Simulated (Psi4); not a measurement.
# PF3 (phosphorus trifluoride) at B3LYP/6-311+G(d,p)

What is the energy change on altering one bond length of PF3 (phosphorus trifluoride) at B3LYP/6-311+G**? 

Program for the calculation: Psi4 1.11.

4 further runs of the same task are left out: 3 that didn't finish, 1 set aside as unsound or not needed.

**Measured values to compare with.**

From NIST CCCBDB, for the gas: dipole moment 1.03 D.

The results are compared with them further down.

### Step 1. The molecule

The species is PF3 (4 atoms), meant as a singlet with charge 0. SMILES: `FP(F)F`. The coordinates come from a PBE0-D4/def2-TZVP relaxation.

Bond lengths: F1–P2 1.572 Å, P2–F3 1.572 Å, P2–F4 1.572 Å. Angles: F1–P2–F3 97.6°, F1–P2–F4 97.6°, F3–P2–F4 97.6°.

### Step 2. A single-point energy at B3LYP/6-311+G(d,p)

Input file calc.py:

```python
import psi4

psi4.set_memory('1600 MB')
psi4.set_num_threads(1)
psi4.set_output_file('psi4.out', False)

mol = psi4.geometry("""
F      0.834400    -0.663200     0.874500
P     -0.297500     0.314600     0.392300
F     -1.061900    -0.696500    -0.536900
F      0.525000     1.045200    -0.730000
symmetry c1
""")

options = {'puream': True, 'e_convergence': 1e-09, 'd_convergence': 1e-08, 'scf_type': 'pk', 'dft_radial_points': 99, 'dft_spherical_points': 590}
psi4.set_options(options)

e_tot = psi4.energy("b3lyp/6-311+G**")
print(f'total energy {e_tot:.8f} hartree = {e_tot * 27.211386:.5f} eV')
```

On the command line:

```console
python calc.py
```

psi4.out:

```text
[...]
  Running in c1 symmetry.
[...]
  Nuclear repulsion =  190.762092500676346
[...]
  Multiplicity = 1
[...]
  Nalpha       = 21
  Nbeta        = 21
[...]
    Number of basis functions: 96
[...]
   @RKS iter   1:  -640.96892298575244   -1.38984e-01   7.09037e-03 DIIS/ADIIS
[...]
   @RKS iter  10:  -641.08539899095126   -1.81899e-12   2.81935e-09 DIIS
[...]
    Orbital Energies [Eh]
    ---------------------
    Doubly Occupied:
       1A    -77.227855     2A    -24.729433     3A    -24.729428
       4A    -24.729410     5A     -6.711711     6A     -4.874061
       7A     -4.874060     8A     -4.866362     9A     -1.305099
      10A     -1.250873    11A     -1.250850    12A     -0.694438
      13A     -0.582220    14A     -0.582212    15A     -0.549087
      16A     -0.508102    17A     -0.508095    18A     -0.468401
      19A     -0.468390    20A     -0.454173    21A     -0.341727
[...]
  @RKS Final Energy:  -641.08539899095126
   => Energetics <=
    Nuclear Repulsion Energy =            190.7620925006763457
    One-Electron Energy =               -1268.6854905926670654
    Two-Electron Energy =                 481.0479891722607704
    DFT Exchange-Correlation Energy =     -44.2099900712212062
    Empirical Dispersion Energy =           0.0000000000000000
    VV10 Nonlocal Energy =                  0.0000000000000000
    Total Energy =                       -641.0853989909512620
[...]
 Multipole Moments:
 ------------------------------------------------------------------------------------
     Multipole            Electronic (a.u.)      Nuclear  (a.u.)        Total (a.u.)
 ------------------------------------------------------------------------------------
 L = 1.  Multiply by 2.5417464519 to convert [e a0] to [Debye]
 Dipole X            :         -0.1209626           -0.1588038           -0.2797665
 Dipole Y            :          0.1280733            0.1679184            0.2959917
 Dipole Z            :          0.1597295            0.2094209            0.3691504
 Magnitude           :                                                    0.5496839
[...]
```

Standard output:

```text
total energy -641.08539899 hartree = -17444.82225 eV
```

Wall time 14 s (1 thread of Intel Xeon Platinum 8259CL at 2.50GHz (Skylake/Cascade Lake), shared host); peak memory 0.86 GiB.

### Step 3. The distorted shape: energy and forces at B3LYP/6-311+G(d,p)

Input file calc.in:

```
memory 1600 mb

molecule geom {
  0 1
  F      0.79959604    -1.94361922     2.71304200
  P     -1.33938496    -0.09584502     1.80181607
  F     -2.78389161    -2.00654710     0.04588255
  F      0.99210622     1.97514175    -1.37950007
  units bohr
  symmetry c1
  no_reorient
  no_com
}

set globals {
  basis 6-311+G**
  reference rks
  puream true
  e_convergence 1e-09
  d_convergence 1e-08
  scf_type pk
  dft_radial_points 99
  dft_spherical_points 590
}

e_tot, wfn = gradient('b3lyp', return_wfn=True)
oeprop(wfn, 'LOWDIN_CHARGES', 'MULLIKEN_CHARGES', 'DIPOLE')
```

On the command line:

```console
psi4 calc.in calc.out -n 1
```

calc.out:

```text
[...]
  Running in c1 symmetry.
[...]
  Nuclear repulsion =  167.921158510690418
[...]
  Multiplicity = 1
[...]
  Nalpha       = 21
  Nbeta        = 21
[...]
    Number of basis functions: 96
[...]
   @RKS iter   1:  -640.76598719860658   -3.65893e-01   8.50369e-03 DIIS/ADIIS
[...]
   @RKS iter  13:  -640.99768929273603   -7.16227e-12   7.87825e-09 DIIS
[...]
    Orbital Energies [Eh]
    ---------------------
    Doubly Occupied:
       1A    -77.283877     2A    -24.781068     3A    -24.781045
       4A    -24.608585     5A     -6.764109     6A     -4.926639
       7A     -4.924934     8A     -4.920754     9A     -1.333285
      10A     -1.295785    11A     -1.062399    12A     -0.725829
      13A     -0.615059    14A     -0.576869    15A     -0.569750
      16A     -0.525474    17A     -0.507550    18A     -0.454368
      19A     -0.351269    20A     -0.337552    21A     -0.336455
[...]
  @RKS Final Energy:  -640.99768929273603
   => Energetics <=
    Nuclear Repulsion Energy =            167.9211585106904181
    One-Electron Energy =               -1222.9767681022049146
    Two-Electron Energy =                 458.1140750625532974
    DFT Exchange-Correlation Energy =     -44.0561547637749271
    Empirical Dispersion Energy =           0.0000000000000000
    VV10 Nonlocal Energy =                  0.0000000000000000
    Total Energy =                       -640.9976892927360268
[...]
  -Total Gradient:
     Atom            X                  Y                   Z
    ------   -----------------  -----------------  -----------------
       1       -0.004803983177     0.000538264742    -0.002502331679
       2       -0.034444832679    -0.033475449075     0.047126236684
       3        0.003739731705     0.000659053220     0.003845673522
       4        0.035542720778     0.032260261568    -0.048514453110
[...]
 Multipole Moments:
 ------------------------------------------------------------------------------------
     Multipole            Electronic (a.u.)      Nuclear  (a.u.)        Total (a.u.)
 ------------------------------------------------------------------------------------
 L = 1.  Multiply by 2.5417464519 to convert [e a0] to [Debye]
 Dipole X            :         27.8839856          -29.0204786           -1.1364929
 Dipole Y            :         18.6845559          -19.2128964           -0.5283405
 Dipole Z            :        -37.9024302           39.4420614            1.5396312
 Magnitude           :                                                    1.9852517
[...]
  Mulliken Charges: (a.u.)
   Center  Symbol    Alpha    Beta     Spin     Total
       1     F     4.56795  4.56795  0.00000 -0.13589
       2     P     7.11435  7.11435  0.00000  0.77131
       3     F     4.56798  4.56798  0.00000 -0.13596
       4     F     4.74973  4.74973  0.00000 -0.49946
   Total alpha = 21.00000, Total beta = 21.00000, Total charge = -0.00000
  Lowdin Charges: (a.u.)
   Center  Symbol    Alpha    Beta     Spin     Total
       1     F     4.69940  4.69940  0.00000 -0.39880
       2     P     6.80903  6.80903  0.00000  1.38193
[...]
```

Run time: 27 s. Hardware: 1 thread of Intel Xeon Platinum 8259CL at 2.50GHz (Skylake/Cascade Lake), shared host; peak memory 0.83 GiB.

### Step 4. Results

At B3LYP/6-311+G**:

| quantity | value |
| --- | --- |
| first shape: total energy | -641.08540 Eh |
| first shape: dipole moment | 1.40 D |
| first shape: HOMO energy | -9.30 eV |
| first shape: LUMO energy | -0.85 eV |
| first shape: HOMO–LUMO gap | 8.45 eV |
| distorted shape: total energy | -640.99769 Eh |
| distorted shape: dipole moment | 5.05 D |
| distorted shape: HOMO energy | -9.16 eV |
| distorted shape: LUMO energy | -4.38 eV |
| distorted shape: HOMO–LUMO gap | 4.78 eV |
| distorted shape: largest force on an atom | 3.509 eV/Å |
| energy change with the P2–F4 bond stretched from 1.572 to 2.357 Å | 2.387 eV |

What this shows: With the P2–F4 bond stretched from 1.572 to 2.357 Å the energy rises by 2.39 eV (55 kcal/mol). The first shape isn't relaxed at this level, so the change isn't measured from a minimum. The measured dipole moment is 1.03 D (NIST CCCBDB); the computed value is 0.37 D (36 %) too high. Mulliken charges (distorted shape) run from -0.50 on F4 to +0.77 on P2; in a basis this large or diffuse they mean little.
